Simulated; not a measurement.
According to LDA in a plane-wave PAW code, Ni in the fcc (Cu type) structure (Fm-3m) relaxes to a = 3.424 Å. Ni has 12 nearest neighbours from 2.42 Å (cuboctahedral).

Electronic character: metallic (no gap). The magnetic state found is ferromagnetic. The net moment is 0.61 μB per atom.

Measured, for comparison: a (Å) 3.508 [static lattice; 0 K; as given in Daniel Mejia-Rodriguez, S. B. Trickey, Physical review. B. (2018), arXiv:1807.09216] against 3.424. The calculation is for a static lattice.

Symmetry was held in the LDA relaxation. The final state is ferromagnetic, chosen from 3 collinear starts compared on coarse meshes (ties went to the first, and starts can fall back to one state), not a proven ground state. Textbook magnetic order: ferromagnetic.

Potentials: the earlier of the program's two PAW sets. The files were generated under PBE; for other functionals the program regenerates the frozen cores, and for LDA and PBEsol the local potential too.
